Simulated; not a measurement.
A calculation on zinc-blende CdSe returned lattice constant a 6.300 Å, bulk modulus 47.3 GPa, band gap 7.19 eV.

For reference: lattice constant a 6.077 Å (measured, room temperature, no zero-point or thermal correction, our sources range from 6.052 to 6.084; as tabulated in arXiv:1206.3780).

### Question
Which level of theory produced these numbers?
(A) PBE-D4
(B) Hartree–Fock
(C) PBEsol-D3(BJ)
(D) HSE06-D3(BJ)

### Answer
B, Hartree–Fock

The others give: HSE06-D3(BJ) 6.052 Å, 57.1 GPa, 1.58 eV; PBEsol-D3(BJ) 6.018 Å, 56.9 GPa, 0.54 eV; PBE-D4 6.113 Å, 50.2 GPa, 0.58 eV.

Unless a cell is named, each level is at its own relaxed cell (Hartree–Fock 31.26, HSE06-D3(BJ) 27.71, PBE-D4 28.55, PBEsol-D3(BJ) 27.24 Å³/atom).

Spin–orbit coupling is included only where a level's name says +SOC; with heavier elements it mostly lowers gaps and can invert bands. Density-functional gaps are differences of (generalised) Kohn–Sham levels.

Caveats: the Hartree–Fock cell is over a tenth larger in volume than the measured one, an overestimate by the level itself, which leaves out electron correlation. The program's density-functional and Hartree–Fock values are scalar-relativistic unless marked +SOC, with PAW data made under PBE.
